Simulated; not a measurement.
# AlH₃+ (doublet): one geometry, many settings

What do other methods and options give for AlH₃+ (doublet) at this geometry, and how long do they take?

Method: the settings change from run to run; program: unnamed code, Gaussian basis.

32 further runs of the same task are left out: 2 for a mislabelled method, 8 for a known fault of the program, 10 that didn't finish, 12 set aside as unsound or not needed.

## Step 1: The geometry

The geometry is a PBE0/def2-TZVP stationary point (not a proven minimum) of the parent state, kept for this charge and spin.

4 atoms, charge 1, spin multiplicity 2.

Atoms are counted from 1 here; the program's logs count them from 0.

Bond lengths: Al1–H2 1.590 Å, Al1–H3 1.843 Å, Al1–H4 1.843 Å, H3–H4 0.841 Å. Angles: H2–Al1–H3 101.8°, H2–Al1–H4 101.8°, H3–Al1–H4 26.4°, Al1–H3–H4 76.8°, Al1–H4–H3 76.8°.

## Step 2: NEVPT2(1,5)/cc-pVDZ

Input file in.yaml:

```yaml
crystal:
  periodic: [false, false, false]
  atoms:
    - {symbol: Al, position_ang: [0.000000, 0.074413, -0.095633]}
    - {symbol: H, position_ang: [0.000000, -1.372409, -0.753982]}
    - {symbol: H, position_ang: [0.420650, -0.309773, 1.656991]}
    - {symbol: H, position_ang: [-0.420650, -0.309773, 1.656991]}
basis:
  gaussian: {orbitals: cc-pVDZ}
total_charge: 1
magnetization: {spin_polarized: false, initial_magnetization: 1}
correlation: {method: sc_nevpt2, electrons: outside_noble_gas, active_space: {window: {electrons: 1, orbitals: 5}}}
```

The run is started by

```console
$ dft run in.yaml --threads 1 --pin off --events-out ev --progress --plain --max-ram 2393MiB
```

The program printed:

```text
Functional definition: HF
  name "HF"
  cite "Fock, Z. Phys. 61, 126 (1930) doi:10.1007/BF01340294"
  parent pbe
  exchange = exact_x
  correlation = 0
310 factors; integrals over basis functions are off by at most 9.4e-4 eV
mean field evaluation 1: about -6619.8135 eV, gradient 7.4e0 eV
mean field evaluation 2: about -6619.8151 eV, gradient 7.4e0 eV
mean field evaluation 4: about -6620.4834 eV, gradient 7.1e-1 eV
mean field evaluation 8: about -6620.4967 eV, gradient 1.5e-3 eV
mean field -6620.49672394 eV, -243.2987670711 hartree, gradient 1.3e-6 eV, S^2 0.750000; 0 other end points of the search recorded, 0 dependent functions left out
reference -6620.49672394 eV, -243.2987670711 hartree; 8, 7 occupied and 25, 26 virtual orbitals, 310 factors
state -6620.49672394 eV, -243.2987670711 hartree
state -6620.49672394 eV, -243.2987670711 hartree; corrected -6622.11135471 eV, -243.3581036575 hartree
WARN: 4 active orbitals are nearly empty or full. The corrections depend on them more than the energy does, and are more stable in an active space without them
Total energy: -6622.11135471 eV, -243.3581036575 hartree
```

Run time: 0.21 s. Hardware: 1 thread of Intel Xeon 6975P-C, shared host.

From the report: 3 determinants; active occupations 1.00, 0.00, 0.00, 0.00, 0.00. The report marks this result as in doubt.

## Step 3: CCSD/6-31G*

Input file in.yaml:

```yaml
crystal:
  periodic: [false, false, false]
  atoms:
    - {symbol: Al, position_ang: [0.000000, 0.074413, -0.095633]}
    - {symbol: H, position_ang: [0.000000, -1.372409, -0.753982]}
    - {symbol: H, position_ang: [0.420650, -0.309773, 1.656991]}
    - {symbol: H, position_ang: [-0.420650, -0.309773, 1.656991]}
basis:
  gaussian: {orbitals: "6-31G*"}
total_charge: 1
magnetization: {spin_polarized: true, initial_magnetization: 1}
hamiltonian: {xc: {name: PBE}}
correlation: {method: ccsd, electrons: valence}
```

Launched as before.

The program printed:

```text
Functional definition: PBE
  name "PBE"
  cite "Perdew, Burke & Ernzerhof, Phys. Rev. Lett. 77, 3865 (1996) doi:10.1103/PhysRevLett.77.3865"
  parent pbe
  parameter kappa = 0.804
  parameter beta = 0.06672455060314922
  exchange = pbe_x(kappa = kappa, mu = beta*pi^2/3)
  correlation = pbe_c(beta = beta)
261 factors; integrals over basis functions are off by at most 8.8e-4 eV
mean field evaluation 1: about -6629.5009 eV, gradient 9.7e0 eV
mean field evaluation 2: about -6629.4916 eV, gradient 9.7e0 eV
mean field evaluation 4: about -6630.4910 eV, gradient 1.4e0 eV
mean field evaluation 8: about -6630.5130 eV, gradient 6.3e-3 eV
mean field evaluation 16: about -6628.4439 eV, gradient 4.3e0 eV
mean field -6630.51299571 eV, -243.6668582691 hartree, gradient 8.4e-6 eV, S^2 0.752183; 0 other end points of the search recorded, 0 dependent functions left out
5 core orbitals not correlated: weight in the atoms' cores, before any rotation towards them, 1.000 or more for the frozen orbitals, at most 0.000 for the correlated occupied ones
reference -6619.62679605 eV, -243.2667978108 hartree; 3, 2 occupied and 17, 18 virtual orbitals, 261 factors
second order -1.31013362 eV of doubles, -0.12470188 eV of singles
cycle   1  -1.74999530 eV  change   -3.2e-1 eV  update   4.5e-2
cycle   2  -1.89065871 eV  change   -1.4e-1 eV  update   1.8e-2
cycle   3  -1.89639397 eV  change   -5.7e-3 eV  update   4.8e-3
cycle   4  -1.89752793 eV  change   -1.1e-3 eV  update   1.7e-3
cycle   5  -1.89736653 eV  change    1.6e-4 eV  update   7.3e-4
cycle   6  -1.89745068 eV  change   -8.4e-5 eV  update   3.1e-4
cycle   7  -1.89758364 eV  change   -1.3e-4 eV  update   1.1e-4
cycle   8  -1.89756470 eV  change    1.9e-5 eV  update   3.0e-5
cycle   9  -1.89756110 eV  change    3.6e-6 eV  update   9.0e-6
cycle  10  -1.89756321 eV  change   -2.1e-6 eV  update   2.8e-6
Total energy: -6621.52435927 eV, -243.3365319726 hartree
```

Wall time 0.39 s (1 thread of Intel Xeon 6975P-C, shared host).

From the report: ⟨S²⟩ of the determinant 0.752 (pure doublet: 0.75); correlation -1.8976 eV; T1 0.023; largest double amplitude 0.05. The orbitals are Kohn-Sham ones, so correlation energy and T1 don't compare with those on Hartree-Fock orbitals.

## Step 4: NEVPT4(SD)(5,5)/cc-pVDZ

Input file in.yaml:

```yaml
crystal:
  periodic: [false, false, false]
  atoms:
    - {symbol: Al, position_ang: [0.000000, 0.074413, -0.095633]}
    - {symbol: H, position_ang: [0.000000, -1.372409, -0.753982]}
    - {symbol: H, position_ang: [0.420650, -0.309773, 1.656991]}
    - {symbol: H, position_ang: [-0.420650, -0.309773, 1.656991]}
basis:
  gaussian: {orbitals: cc-pVDZ}
total_charge: 1
magnetization: {spin_polarized: false, initial_magnetization: 1}
correlation: {method: fic_nevpt4_sd, electrons: outside_noble_gas, active_space: {window: {electrons: 5, orbitals: 5}, states: [{multiplicity: 2, weights: [1, 1]}]}}
```

Launched as before.

The program printed:

```text
Functional definition: HF
  name "HF"
  cite "Fock, Z. Phys. 61, 126 (1930) doi:10.1007/BF01340294"
  parent pbe
  exchange = exact_x
  correlation = 0
610 factors; integrals over basis functions are off by at most 1.9e-7 eV
mean field evaluation 1: about -6619.8132 eV, gradient 7.4e0 eV
mean field evaluation 2: about -6619.8150 eV, gradient 7.4e0 eV
mean field evaluation 4: about -6620.4835 eV, gradient 7.1e-1 eV
mean field evaluation 8: about -6620.4968 eV, gradient 1.5e-3 eV
mean field -6620.49675099 eV, -243.2987680650 hartree, gradient 1.5e-6 eV, S^2 0.750000; 0 other end points of the search recorded, 0 dependent functions left out
reference -6620.49675099 eV, -243.2987680650 hartree; 8, 7 occupied and 25, 26 virtual orbitals, 610 factors
state -6621.08962881 eV, -243.3205559229 hartree
state -6618.76723626 eV, -243.2352095710 hartree
state -6621.08962881 eV, -243.3205559229 hartree; corrected -6622.63715247 eV, -243.3774263686 hartree
state -6618.76723626 eV, -243.2352095710 hartree; corrected -6620.55777291 eV, -243.3010105791 hartree
state -6620.99719674 eV, -243.3171591070 hartree
state -6618.85239469 eV, -243.2383390855 hartree
state -6620.99719674 eV, -243.3171591070 hartree; corrected -6622.63855394 eV, -243.3774778717 hartree
state -6618.85239469 eV, -243.2383390855 hartree; corrected -6620.55591152 eV, -243.3009421745 hartree
state -6621.08962881 eV, -243.3205559229 hartree; corrected -6622.63715247 eV, -243.3774263686 hartree
state -6618.76723626 eV, -243.2352095710 hartree; corrected -6620.55777291 eV, -243.3010105791 hartree
1 active orbitals were swapped for others, from the solution at -6619.92479073 eV, -243.2777489133 hartree to that at -6619.92842498 eV, -243.2778824695 hartree; typed "places" are swapped only where nearly empty or full, and so, without "given_window_search", are "orbital_numbers", "shells" and a window whose orbitals a file names under [Active]
Total energy: -6621.59746269 eV, -243.3392184739 hartree
```

Wall time 0.84 s (1 thread of Intel Xeon 6975P-C, shared host).

From the report: 52 determinants; active occupations (of the averaged states) 1.97, 1.97, 0.52, 0.51, 0.02.

## Step 5: MRCISD+Q(3,6)/STO-3G

Input file in.yaml:

```yaml
crystal:
  periodic: [false, false, false]
  atoms:
    - {symbol: Al, position_ang: [0.000000, 0.074413, -0.095633]}
    - {symbol: H, position_ang: [0.000000, -1.372409, -0.753982]}
    - {symbol: H, position_ang: [0.420650, -0.309773, 1.656991]}
    - {symbol: H, position_ang: [-0.420650, -0.309773, 1.656991]}
basis:
  gaussian: {orbitals: STO-3G}
total_charge: 1
magnetization: {spin_polarized: false, initial_magnetization: 1}
correlation: {method: fic_mrcisd_q, electrons: outside_noble_gas, active_space: {window: {electrons: 3, orbitals: 6}}}
accuracy: high
```

The command is unchanged.

The program printed:

```text
Functional definition: HF
  name "HF"
  cite "Fock, Z. Phys. 61, 126 (1930) doi:10.1007/BF01340294"
  parent pbe
  exchange = exact_x
  correlation = 0
181 factors; integrals over basis functions are off by at most 3.3e-9 eV
mean field evaluation 1: about -6542.1999 eV, gradient 7.1e0 eV
mean field evaluation 2: about -6542.2047 eV, gradient 7.1e0 eV
mean field evaluation 4: about -6542.8231 eV, gradient 1.1e0 eV
mean field evaluation 8: about -6542.8631 eV, gradient 1.1e-4 eV
mean field -6542.86307347 eV, -240.4457830382 hartree, gradient 2.1e-8 eV, S^2 0.750000; 0 other end points of the search recorded, 0 dependent functions left out
reference -6542.86307347 eV, -240.4457830382 hartree; 8, 7 occupied and 4, 5 virtual orbitals, 181 factors
state -6543.66984493 eV, -240.4754313423 hartree
contracted CI cycle   1: correlation 0.00000000 eV, 0.0000000000 hartree, residual 5.23e0 eV
contracted CI cycle   2: correlation -0.66745527 eV, -0.0245285287 hartree, residual 1.02e0 eV
contracted CI cycle   3: correlation -0.69640482 eV, -0.0255924052 hartree, residual 1.56e-1 eV
contracted CI cycle   4: correlation -0.69710045 eV, -0.0256179689 hartree, residual 2.19e-2 eV
contracted CI cycle   5: correlation -0.69711184 eV, -0.0256183875 hartree, residual 2.64e-3 eV
contracted CI cycle   6: correlation -0.69711202 eV, -0.0256183940 hartree, residual 4.18e-4 eV
contracted CI cycle   7: correlation -0.69711202 eV, -0.0256183942 hartree, residual 6.24e-5 eV
contracted CI cycle   8: correlation -0.69711202 eV, -0.0256183942 hartree, residual 8.43e-6 eV
contracted CI cycle   9: correlation -0.69711202 eV, -0.0256183942 hartree, residual 1.36e-6 eV
state -6543.66984493 eV, -240.4754313423 hartree; corrected -6544.37963562 eV, -240.5015156693 hartree
Total energy: -6544.37963562 eV, -240.5015156693 hartree
```

Wall time 0.3 s (1 thread of Intel Xeon 6975P-C, shared host).

From the report: 44 determinants; active occupations 1.95, 0.99, 0.03, 0.02, 0.01, 0.00.

## Step 6: CCSD(T) on UHF/cc-pVDZ

Input file in.yaml:

```yaml
crystal:
  periodic: [false, false, false]
  atoms:
    - {symbol: Al, position_ang: [0.000000, 0.074413, -0.095633]}
    - {symbol: H, position_ang: [0.000000, -1.372409, -0.753982]}
    - {symbol: H, position_ang: [0.420650, -0.309773, 1.656991]}
    - {symbol: H, position_ang: [-0.420650, -0.309773, 1.656991]}
basis:
  gaussian: {orbitals: cc-pVDZ}
total_charge: 1
magnetization: {spin_polarized: true, initial_magnetization: 1}
correlation: {method: ccsd_t, electrons: all}
```

The command is unchanged.

The program printed:

```text
Functional definition: HF
  name "HF"
  cite "Fock, Z. Phys. 61, 126 (1930) doi:10.1007/BF01340294"
  parent pbe
  exchange = exact_x
  correlation = 0
310 factors; integrals over basis functions are off by at most 9.4e-4 eV
mean field evaluation 1: about -6619.8002 eV, gradient 6.6e0 eV
mean field evaluation 2: about -6619.8018 eV, gradient 6.6e0 eV
mean field evaluation 4: about -6620.5192 eV, gradient 6.9e-1 eV
mean field evaluation 8: about -6620.5348 eV, gradient 4.4e-3 eV
mean field evaluation 16: about -6620.5348 eV, gradient 4.2e-6 eV
mean field evaluation 32: about -6618.1047 eV, gradient 1.2e0 eV
mean field -6620.53477957 eV, -243.3001655894 hartree, gradient 4.2e-6 eV, S^2 0.758614; 1 other end points of the search recorded, 0 dependent functions left out
determinant -6620.53477957 eV, -243.3001655894 hartree, with singles and doubles -6622.85916635 eV, -243.3855852283 hartree
determinant -6618.27852726 eV, -243.2172498466 hartree, with singles and doubles -6620.73203460 eV, -243.3074145780 hartree
reference -6620.53477957 eV, -243.3001655894 hartree; 8, 7 occupied and 25, 26 virtual orbitals, 310 factors
second order -1.73835430 eV of doubles, -0.00000000 eV of singles
cycle   1  -2.29101254 eV  change   -1.3e-1 eV  update   1.5e-2
cycle   2  -2.29376657 eV  change   -2.8e-3 eV  update   4.7e-3
cycle   3  -2.29693408 eV  change   -3.2e-3 eV  update   1.8e-3
cycle   4  -2.29778255 eV  change   -8.5e-4 eV  update   6.8e-4
cycle   5  -2.29796747 eV  change   -1.8e-4 eV  update   3.2e-4
cycle   6  -2.29804221 eV  change   -7.5e-5 eV  update   1.0e-4
cycle   7  -2.29806529 eV  change   -2.3e-5 eV  update   2.8e-5
cycle   8  -2.29806973 eV  change   -4.4e-6 eV  update   9.2e-6
perturbative correction -0.02689257 eV, -0.0009882838 hartree
Total energy: -6622.85974187 eV, -243.3856063781 hartree
```

Wall time 0.57 s (1 thread of Intel Xeon 6975P-C, shared host).

From the report: ⟨S²⟩ of the determinant 0.759 (pure doublet: 0.75); correlation -2.3250 eV; T1 0.009; largest double amplitude 0.04.

(Continued in part 2 of 2.)
